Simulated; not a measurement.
# AlH₂+ (triplet): correlated methods under varied settings at scale of all distances = 0.894

What do other methods and options give for AlH₂+ (triplet) at this geometry, and how long do they take?

Computed with an electronic-structure code, Gaussian basis. Level: the settings change from run to run.

14 further runs of the same task are left out: 1 for a known fault of the program, 12 that didn't finish, 1 set aside as unsound or not needed.

## (1) The geometry

The geometry derives from a PBE0/def2-TZVP stationary point (not a proven minimum). All distances are scaled together.

3 atoms, charge 1, spin multiplicity 3.

Atoms are counted from 1 here; the program's logs count them from 0.

Bond lengths: Al1–H2 1.540 Å, Al1–H3 1.540 Å. Angles: H2–Al1–H3 63.0°.

## (2) CCSD on UHF/cc-pVDZ

Contents of in.yaml:

```yaml
crystal:
  periodic: [false, false, false]
  atoms:
    - {symbol: Al, position_ang: [0.000000, 0.000000, -0.091273]}
    - {symbol: H, position_ang: [0.000000, 0.804224, 1.221647]}
    - {symbol: H, position_ang: [0.000000, -0.804224, 1.221647]}
basis:
  gaussian: {orbitals: cc-pVDZ}
total_charge: 1
magnetization: {spin_polarized: true, initial_magnetization: 2}
correlation: {method: ccsd, electrons: outside_noble_gas}
output: {forces: true}
```

The run is started by

```
$ dft run in.yaml --threads 1 --pin off --events-out ev --progress --plain --max-ram 2393MiB
```

Standard output:

```text
Functional definition: HF
  name "HF"
  cite "Fock, Z. Phys. 61, 126 (1930) doi:10.1007/BF01340294"
  parent pbe
  exchange = exact_x
  correlation = 0
269 factors; integrals over basis functions are off by at most 1.0e-3 eV
mean field evaluation 1: about -6602.9210 eV, gradient 6.3e0 eV
mean field evaluation 2: about -6602.9239 eV, gradient 6.3e0 eV
mean field evaluation 4: about -6603.4758 eV, gradient 5.7e-1 eV
mean field evaluation 8: about -6603.4835 eV, gradient 3.2e-4 eV
mean field evaluation 16: about -6603.4835 eV, gradient 2.6e-6 eV
mean field -6603.48353493 eV, -242.6735439067 hartree, gradient 2.6e-6 eV, S^2 2.018712; 0 other end points of the search recorded, 0 dependent functions left out
5 core orbitals not correlated: weight in the atoms' cores, before any rotation towards them, 1.000 or more for the frozen orbitals, at most 0.000 for the correlated occupied ones
reference -6603.48353493 eV, -242.6735439067 hartree; 3, 1 occupied and 20, 22 virtual orbitals, 269 factors
second order -0.99026035 eV of doubles, -0.00000000 eV of singles
cycle   1  -1.24740258 eV  change   -2.6e-1 eV  update   4.7e-2
cycle   2  -1.39347681 eV  change   -1.5e-1 eV  update   2.3e-2
cycle   3  -1.40257359 eV  change   -9.1e-3 eV  update   7.0e-3
cycle   4  -1.40471571 eV  change   -2.1e-3 eV  update   1.4e-3
cycle   5  -1.40374800 eV  change    9.7e-4 eV  update   3.6e-4
cycle   6  -1.40415399 eV  change   -4.1e-4 eV  update   1.2e-4
cycle   7  -1.40403931 eV  change    1.1e-4 eV  update   3.1e-5
cycle   8  -1.40405260 eV  change   -1.3e-5 eV  update   9.2e-6
cycle   9  -1.40405463 eV  change   -2.0e-6 eV  update   3.1e-6
cycle  10  -1.40405293 eV  change    1.7e-6 eV  update   8.8e-7
the calculation of the forces begins
Total energy: -6604.88758785 eV, -242.7251419000 hartree
Atom 0 at     0.000000     0.000000    -0.091273 Å, force    -0.000000     0.000000    -3.552347 eV/Å
Atom 1 at     0.000000     0.804224     1.221647 Å, force    -0.000000     0.971649     1.776174 eV/Å
Atom 2 at     0.000000    -0.804224     1.221647 Å, force     0.000000    -0.971649     1.776174 eV/Å
Dipole moment:    -0.000000    -0.000000    -0.033388 e Å
```

Wall time 2.4 s (1 thread of Intel Xeon at 2.50GHz, shared host).

From the report: ⟨S²⟩ of the determinant 2.019 (pure triplet: 2.00); correlation -1.4041 eV; T1 0.020; largest double amplitude 0.08.

## (3) CISDTQ/6-31G

Contents of in.yaml:

```yaml
crystal:
  periodic: [false, false, false]
  atoms:
    - {symbol: Al, position_ang: [0.000000, 0.000000, -0.091273]}
    - {symbol: H, position_ang: [0.000000, 0.804224, 1.221647]}
    - {symbol: H, position_ang: [0.000000, -0.804224, 1.221647]}
basis:
  gaussian: {orbitals: 6-31G}
total_charge: 1
magnetization: {spin_polarized: false, initial_magnetization: 2}
correlation: {active_space: {ras: {orbitals: [1, 2, 9], electrons: 4, max_holes: 4, max_particles: 4}, fixed_orbitals: true}}
output: {forces: true}
```

Same command.

Standard output:

```text
Functional definition: HF
  name "HF"
  cite "Fock, Z. Phys. 61, 126 (1930) doi:10.1007/BF01340294"
  parent pbe
  exchange = exact_x
  correlation = 0
202 factors; integrals over basis functions are off by at most 2.9e-4 eV
mean field evaluation 1: about -6601.8990 eV, gradient 4.4e0 eV
mean field evaluation 2: about -6601.9024 eV, gradient 4.4e0 eV
mean field evaluation 4: about -6602.2141 eV, gradient 4.0e-1 eV
mean field evaluation 8: about -6602.2185 eV, gradient 1.5e-3 eV
mean field -6602.21850041 eV, -242.6270547456 hartree, gradient 5.7e-6 eV, S^2 2.000000; 0 other end points of the search recorded, 0 dependent functions left out
reference -6602.21850041 eV, -242.6270547456 hartree; 8, 6 occupied and 9, 11 virtual orbitals, 202 factors
state -6603.31808329 eV, -242.6674636710 hartree
the calculation of the forces begins
Total energy: -6603.31808329 eV, -242.6674636710 hartree
Atom 0 at     0.000000     0.000000    -0.091273 Å, force     0.000000    -0.000000    -4.355557 eV/Å
Atom 1 at     0.000000     0.804224     1.221647 Å, force    -0.000000     1.655990     2.177779 eV/Å
Atom 2 at     0.000000    -0.804224     1.221647 Å, force    -0.000000    -1.655990     2.177779 eV/Å
Dipole moment:     0.000000    -0.000000    -0.018034 e Å
```

Run time: 1.2 s. Hardware: 1 thread of Intel Xeon at 2.50GHz, shared host.

From the report: 1,248 determinants.

## (4) CCSDT/6-31++G**

Contents of in.yaml:

```yaml
crystal:
  periodic: [false, false, false]
  atoms:
    - {symbol: Al, position_ang: [0.000000, 0.000000, -0.091273]}
    - {symbol: H, position_ang: [0.000000, 0.804224, 1.221647]}
    - {symbol: H, position_ang: [0.000000, -0.804224, 1.221647]}
basis:
  gaussian: {orbitals: "6-31++G**"}
total_charge: 1
magnetization: {spin_polarized: false, initial_magnetization: 2}
hamiltonian: {xc: {name: B3LYP}}
correlation: {method: ccsdt, electrons: outside_noble_gas, diis_vectors: 12}
```

Launched as before.

Standard output:

```text
Functional definition: B3LYP
  name "B3LYP"
  cite "Stephens, Devlin, Chabalowski & Frisch, J. Phys. Chem. 98, 11623 (1994) doi:10.1021/j100096a001"
  cite "Becke, Phys. Rev. A 38, 3098 (1988) doi:10.1103/PhysRevA.38.3098"
  cite "Lee, Yang & Parr, Phys. Rev. B 37, 785 (1988) doi:10.1103/PhysRevB.37.785"
  cite "Vosko, Wilk & Nusair, Can. J. Phys. 58, 1200 (1980) doi:10.1139/p80-159"
  parameter a0 = 0.2
  parameter ax = 0.72
  parameter ac = 0.81
  exchange = (1 - a0 - ax)*slater_x + ax*b88_x + a0*exact_x
  correlation = (1 - ac)*vwn_rpa_c + ac*lyp_c
558 factors; integrals over basis functions are off by at most 1.7e-7 eV
mean field evaluation 1: about -6616.7369 eV, gradient 9.9e0 eV
mean field evaluation 2: about -6616.7336 eV, gradient 9.9e0 eV
mean field evaluation 4: about -6617.4204 eV, gradient 7.8e-1 eV
mean field evaluation 8: about -6617.4244 eV, gradient 1.9e-3 eV
mean field -6617.42441833 eV, -243.1858619222 hartree, gradient 1.5e-6 eV, S^2 2.000000; 0 other end points of the search recorded, 0 dependent functions left out
mean field evaluation 16: about -6602.5233 eV, gradient 6.7e0 eV
5 core orbitals not correlated: weight in the atoms' cores, before any rotation towards them, 1.000 or more for the frozen orbitals, at most 0.000 for the correlated occupied ones
reference -6602.79743647 eV, -242.6483302533 hartree; 3, 1 occupied and 27, 29 virtual orbitals, 558 factors
second order -1.08449500 eV of doubles, -0.16514679 eV of singles
cycle   1  -1.46607288 eV  change   -2.1e-1 eV  update   4.1e-2
cycle   2  -1.58989674 eV  change   -1.2e-1 eV  update   1.9e-2
cycle   3  -1.59579408 eV  change   -5.9e-3 eV  update   6.2e-3
cycle   4  -1.60001126 eV  change   -4.2e-3 eV  update   2.0e-3
cycle   5  -1.59957077 eV  change    4.4e-4 eV  update   5.9e-4
cycle   6  -1.59958168 eV  change   -1.1e-5 eV  update   1.5e-4
cycle   7  -1.59964911 eV  change   -6.7e-5 eV  update   4.6e-5
cycle   8  -1.59963153 eV  change    1.8e-5 eV  update   1.4e-5
cycle   9  -1.59962796 eV  change    3.6e-6 eV  update   4.1e-6
cycle  10  -1.59962933 eV  change   -1.4e-6 eV  update   1.4e-6
cycle  11  -1.59962918 eV  change    1.5e-7 eV  update   5.3e-7
cycle  12  -1.59962904 eV  change    1.4e-7 eV  update   2.0e-7
Total energy: -6604.39706551 eV, -242.7071155362 hartree
```

Wall time 7 s (1 thread of Intel Xeon at 2.50GHz, shared host).

From the report: correlation -1.5996 eV; T1 0.026; largest double amplitude 0.08. The orbitals are Kohn-Sham ones, so correlation energy and T1 don't compare with those on Hartree-Fock orbitals.

## (5) CCSDT(Q)/B/STO-3G

Contents of in.yaml:

```yaml
crystal:
  periodic: [false, false, false]
  atoms:
    - {symbol: Al, position_ang: [0.000000, 0.000000, -0.091273]}
    - {symbol: H, position_ang: [0.000000, 0.804224, 1.221647]}
    - {symbol: H, position_ang: [0.000000, -0.804224, 1.221647]}
basis:
  gaussian: {orbitals: STO-3G}
total_charge: 1
magnetization: {spin_polarized: false, initial_magnetization: 2}
hamiltonian: {xc: {name: r2SCAN}}
correlation: {method: ccsdt_q_b, electrons: outside_noble_gas}
output: {forces: true}
```

Same command.

Standard output:

```text
Functional definition: r2SCAN
  name "r2SCAN"
  cite "Furness, Kaplan, Ning, Perdew & Sun, J. Phys. Chem. Lett. 11, 8208 (2020) doi:10.1021/acs.jpclett.0c02405"
  cite "Furness, Kaplan, Ning, Perdew & Sun, J. Phys. Chem. Lett. 11, 9248 (2020) doi:10.1021/acs.jpclett.0c03077"
  parent r2scan
  parameter k0 = 0.174
  parameter k1 = 0.065
  parameter a1 = 4.9479
  exchange = r2scan_x(k0 = k0, k1 = k1, a1 = a1)
  correlation = r2scan_c
163 factors; integrals over basis functions are off by at most 2.4e-8 eV
mean field evaluation 1: about -6537.7657 eV, gradient 9.7e0 eV
mean field evaluation 2: about -6537.7599 eV, gradient 9.7e0 eV
mean field evaluation 4: about -6538.3142 eV, gradient 3.4e-1 eV
mean field evaluation 8: about -6538.3148 eV, gradient 1.6e-4 eV
mean field -6538.31477841 eV, -240.2786362777 hartree, gradient 7.1e-6 eV, S^2 2.000000; 0 other end points of the search recorded, 0 dependent functions left out
mean field evaluation 16: about -6526.2829 eV, gradient 4.6e-1 eV
5 core orbitals not correlated: weight in the atoms' cores, before any rotation towards them, 0.999 or more for the frozen orbitals, at most 0.000 for the correlated occupied ones
reference -6525.96402555 eV, -239.8247544817 hartree; 3, 1 occupied and 3, 5 virtual orbitals, 163 factors
second order -0.53175375 eV of doubles, -0.13866655 eV of singles
cycle   1  -0.91971172 eV  change   -2.4e-1 eV  update   5.1e-2
cycle   2  -1.08935500 eV  change   -1.7e-1 eV  update   2.4e-2
cycle   3  -1.10139562 eV  change   -1.2e-2 eV  update   6.1e-3
cycle   4  -1.10448686 eV  change   -3.1e-3 eV  update   1.3e-3
cycle   5  -1.10294242 eV  change    1.5e-3 eV  update   4.6e-4
cycle   6  -1.10336613 eV  change   -4.2e-4 eV  update   1.1e-4
cycle   7  -1.10317257 eV  change    1.9e-4 eV  update   2.8e-5
cycle   8  -1.10324930 eV  change   -7.7e-5 eV  update   1.1e-5
cycle   9  -1.10323926 eV  change    1.0e-5 eV  update   2.1e-6
cycle  10  -1.10323731 eV  change    2.0e-6 eV  update   4.9e-7
cycle  11  -1.10323707 eV  change    2.4e-7 eV  update   8.9e-8
perturbative correction -0.00003026 eV, -0.0000011121 hartree
the calculation of the forces begins
Total energy: -6527.06729288 eV, -239.8652988083 hartree
Atom 0 at     0.000000     0.000000    -0.091273 Å, force    -0.000000     0.000000    -2.558610 eV/Å
Atom 1 at     0.000000     0.804224     1.221647 Å, force     0.000000     1.587820     1.279305 eV/Å
Atom 2 at     0.000000    -0.804224     1.221647 Å, force    -0.000000    -1.587820     1.279305 eV/Å
Dipole moment:    -0.000000    -0.000000    -0.148269 e Å
```

Wall time 7 s (1 thread of Intel Xeon at 2.50GHz, shared host).

From the report: correlation -1.1033 eV; T1 0.034; largest double amplitude 0.11. The orbitals are Kohn-Sham ones, so correlation energy and T1 don't compare with those on Hartree-Fock orbitals.

## (6) CCSDT on UHF/cc-pVTZ-DK

Contents of in.yaml:

```yaml
crystal:
  periodic: [false, false, false]
  atoms:
    - {symbol: Al, position_ang: [0.000000, 0.000000, -0.091273]}
    - {symbol: H, position_ang: [0.000000, 0.804224, 1.221647]}
    - {symbol: H, position_ang: [0.000000, -0.804224, 1.221647]}
basis:
  gaussian: {orbitals: cc-pVTZ-DK}
total_charge: 1
magnetization: {spin_polarized: true, initial_magnetization: 2}
correlation: {method: ccsdt, electrons: outside_noble_gas}
output: {forces: true}
```

The command is unchanged.

Standard output:

```text
Functional definition: HF
  name "HF"
  cite "Fock, Z. Phys. 61, 126 (1930) doi:10.1007/BF01340294"
  parent pbe
  exchange = exact_x
  correlation = 0
758 factors; integrals over basis functions are off by at most 1.3e-7 eV
mean field evaluation 1: about -6614.9763 eV, gradient 7.0e0 eV
mean field evaluation 2: about -6614.9817 eV, gradient 7.0e0 eV
mean field evaluation 4: about -6615.6037 eV, gradient 7.7e-1 eV
mean field evaluation 8: about -6615.6172 eV, gradient 6.7e-4 eV
mean field evaluation 16: about -6615.6172 eV, gradient 2.1e-6 eV
mean field -6615.61720253 eV, -243.1194479667 hartree, gradient 2.1e-6 eV, S^2 2.020651; 0 other end points of the search recorded, 0 dependent functions left out
5 core orbitals not correlated: weight in the atoms' cores, before any rotation towards them, 1.000 or more for the frozen orbitals, at most 0.000 for the correlated occupied ones
reference -6615.61720253 eV, -243.1194479667 hartree; 3, 1 occupied and 54, 56 virtual orbitals, 758 factors
second order -1.20266136 eV of doubles, -0.00000000 eV of singles
cycle   1  -1.44913263 eV  change   -2.5e-1 eV  update   5.0e-2
cycle   2  -1.64036557 eV  change   -1.9e-1 eV  update   2.6e-2
cycle   3  -1.64852360 eV  change   -8.2e-3 eV  update   7.7e-3
cycle   4  -1.65255927 eV  change   -4.0e-3 eV  update   2.5e-3
cycle   5  -1.65267799 eV  change   -1.2e-4 eV  update   8.3e-4
cycle   6  -1.65236878 eV  change    3.1e-4 eV  update   2.1e-4
cycle   7  -1.65246669 eV  change   -9.8e-5 eV  update   8.7e-5
cycle   8  -1.65249263 eV  change   -2.6e-5 eV  update   2.7e-5
cycle   9  -1.65247027 eV  change    2.2e-5 eV  update   8.1e-6
cycle  10  -1.65247347 eV  change   -3.2e-6 eV  update   2.9e-6
cycle  11  -1.65247324 eV  change    2.3e-7 eV  update   1.1e-6
cycle  12  -1.65247319 eV  change    5.2e-8 eV  update   3.8e-7
the calculation of the forces begins
Total energy: -6617.26967572 eV, -243.1801752363 hartree
Relativity: scalar
Atom 0 at     0.000000     0.000000    -0.091273 Å, force     0.000000     0.000000    -3.509104 eV/Å
Atom 1 at     0.000000     0.804224     1.221647 Å, force    -0.000000     0.891868     1.754552 eV/Å
Atom 2 at     0.000000    -0.804224     1.221647 Å, force    -0.000000    -0.891868     1.754552 eV/Å
Dipole moment:     0.000000    -0.000000    -0.037134 e Å
```

Run time: 1.8 min. Hardware: 1 thread of Intel Xeon at 2.50GHz, shared host; peak memory 0.72 GiB.

From the report: ⟨S²⟩ of the determinant 2.021 (pure triplet: 2.00); correlation -1.6525 eV; T1 0.021; largest double amplitude 0.08.

## (7) All runs side by side

| level | correlated | functions | energy (eV) | time |
| --- | --- | --- | --- | --- |
| CCSD on UHF/cc-pVDZ | outside noble gas | 28 | -6604.8876 | 2.4 s |
| CISDTQ/6-31G | outside noble gas | 17 | -6603.3181 | 1.2 s |
| CCSDT/6-31++G** (on B3LYP orbitals) | outside noble gas | 35 | -6604.3971 | 7 s |
| CCSDT(Q)/B/STO-3G (on r2SCAN orbitals) | outside noble gas | 11 | -6527.0673 | 7 s |
| CCSDT on UHF/cc-pVTZ-DK | outside noble gas | 62 | -6617.2697 | 1.8 min |

## (8) What came out

| quantity | value |
| --- | --- |
| runs | 5 |
| quickest | CISDTQ/6-31G, 1.2 s |
| slowest | CCSDT on UHF/cc-pVTZ-DK, 1.8 min |

What this shows: Total energies in different bases, with other cores or another treatment of relativity can't be set against each other. CCSDT on UHF/cc-pVTZ-DK took 89 times as long as CISDTQ/6-31G; the jobs differ in more than the method.
